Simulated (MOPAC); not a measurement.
A run for MOPAC: AM1 on SiH4 (SMILES [SiH4]).

```
AM1 1SCF PRECISE CHARGE=0 THREADS=1
H4Si

Si    -0.08844837 1     0.05609210 1     0.07425440 1
H      0.20433039 1    -1.17421800 1     0.84566938 1
H     -1.31282739 1     0.69460376 1     0.60054249 1
H     -0.29472636 1    -0.31395754 1    -1.34560938 1
H      1.05693863 1     0.98628997 1     0.17453923 1
```

It printed:

```
*******************************************************************************
 **                                                                           **
 **                              MOPAC v23.2.5                                **
 **                                                                           **
 *******************************************************************************
 ** MOPAC's Digital Object Identifier: https://doi.org/10.5281/zenodo.6511958 **
 **                                                                           **
 ** Please cite the open-source release paper for use of this MOPAC version:  **
 ** J. E. Moussa and J. J. P. Stewart (2026)                                  **
 ** MOPAC: An open-source semiempirical molecular orbital program             **
 ** J. Open Source Softw., 11(119), 8025, https://doi.org/10.21105/joss.08025 **
 *******************************************************************************

                              AM1 CALCULATION RESULTS

 *******************************************************************************
 *  AM1        - The AM1 Hamiltonian to be used
 *
 *
 *
 *                 CHARGE ON SYSTEM = 0
 *
 *
 *
 *  PRECISE    - TIGHTER CRITERIA TO BE USED
 *  1SCF       - DO 1 SCF AND THEN STOP
 *  THREADS=1  - MULTI-THREADING NOT USED
 *  T=         - A TIME OF 172800.0 SECONDS REQUESTED
 *  DUMP=N     - RESTART FILE WRITTEN EVERY 7200.0 SECONDS REQUESTED
 *******************************************************************************
AM1 1SCF PRECISE CHARGE=0 THREADS=1
 H4Si

   ATOM   CHEMICAL          X               Y               Z
  NUMBER   SYMBOL      (ANGSTROMS)     (ANGSTROMS)     (ANGSTROMS)

     1      Si         -0.08844837  *   0.05609210  *   0.07425440  *
     2       H          0.20433039  *  -1.17421800  *   0.84566938  *
     3       H         -1.31282739  *   0.69460376  *   0.60054249  *
     4       H         -0.29472636  *  -0.31395754  *  -1.34560938  *
     5       H          1.05693863  *   0.98628997  *   0.17453923  *



          CARTESIAN COORDINATES

    NO.       ATOM           X           Y           Z

     1        Si         -0.0884      0.0561      0.0743
     2         H          0.2043     -1.1742      0.8457
     3         H         -1.3128      0.6946      0.6005
     4         H         -0.2947     -0.3140     -1.3456
     5         H          1.0569      0.9863      0.1745

  H: (AM1): M.J.S. DEWAR ET AL, J. AM. CHEM. SOC. 107 3902-3909 (1985)
 Si: (AM1): M.J.S.DEWAR, C. JIE, ORGANOMETALLICS, 6, 1486-1490 (1987).

           Empirical Formula: H4 Si  =     5 atoms



      MOLECULAR POINT GROUP   :   C1


      RHF CALCULATION, NO. OF DOUBLY OCCUPIED LEVELS = 4


 -------------------------------------------------------------------------------
 AM1 1SCF PRECISE CHARGE=0 THREADS=1
 H4Si



     1SCF WAS SPECIFIED, SO BFGS WAS NOT USED
     SCF FIELD WAS ACHIEVED


                              AM1 CALCULATION
                                                       MOPAC v23.2.5 Linux




          FINAL HEAT OF FORMATION =          4.42635 KCAL/MOL =      18.51987 KJ/MOL


          COSMO AREA              =         80.21 SQUARE ANGSTROMS
          COSMO VOLUME            =         65.79 CUBIC ANGSTROMS

          IONIZATION POTENTIAL    =         12.272288 EV
          HOMO LUMO ENERGIES (EV) =        -12.272  1.572
          NO. OF FILLED LEVELS    =          4
          MOLECULAR WEIGHT        =         32.1171         POINT GROUP:  C1

          MOLECULAR DIMENSIONS (Angstroms)

            Atom       Atom       Distance
            H     5    H     3     2.42536
            H     2    H     4     2.40641
            H     3    H     2     1.70997


          SCF CALCULATIONS        =          1





   ATOM   CHEMICAL          X               Y               Z
  NUMBER   SYMBOL      (ANGSTROMS)     (ANGSTROMS)     (ANGSTROMS)

     1      Si         -0.08844837  *   0.05609210  *   0.07425440  *
     2       H          0.20433039  *  -1.17421800  *   0.84566938  *
     3       H         -1.31282739  *   0.69460376  *   0.60054249  *
     4       H         -0.29472636  *  -0.31395754  *  -1.34560938  *
     5       H          1.05693863  *   0.98628997  *   0.17453923  *

                             CARTESIAN COORDINATES

   1   Si       -0.088448370     0.056092100     0.074254400
   2    H        0.204330390    -1.174218000     0.845669380
   3    H       -1.312827390     0.694603760     0.600542490
   4    H       -0.294726360    -0.313957540    -1.345609380
   5    H        1.056938630     0.986289970     0.174539230


           Empirical Formula: H4 Si  =     5 atoms



      MOLECULAR POINT GROUP   :   C1


                  EIGENVALUES
 -16.04618 -12.33415 -12.30676 -12.27229   1.57173   1.59241   1.60870   2.09502


              NET ATOMIC CHARGES AND DIPOLE CONTRIBUTIONS

  ATOM NO.   TYPE          CHARGE      No. of ELECS.   s-Pop       p-Pop
    1         Si           0.603087        3.3969     0.87158     2.52533
    2          H          -0.150673        1.1507     1.15067
    3          H          -0.150869        1.1509     1.15087
    4          H          -0.150776        1.1508     1.15078
    5          H          -0.150768        1.1508     1.15077
 DIPOLE           X         Y         Z       TOTAL
 POINT-CHG.    -0.005     0.022     0.016     0.028
 HYBRID         0.001    -0.004    -0.003     0.005
 SUM           -0.004     0.019     0.013     0.023


          ATOMIC ORBITAL ELECTRON POPULATIONS

     Atom    s        px        py        pz
    1 Si   0.87158   0.84092   0.84176   0.84266
    2  H   1.15067
    3  H   1.15087
    4  H   1.15078
    5  H   1.15077

 **********************
 *                    *
 * JOB ENDED NORMALLY *
 *                    *
 **********************




 == MOPAC DONE ==
```

The run finished.

Cost: around 0.020 core-seconds (rough).
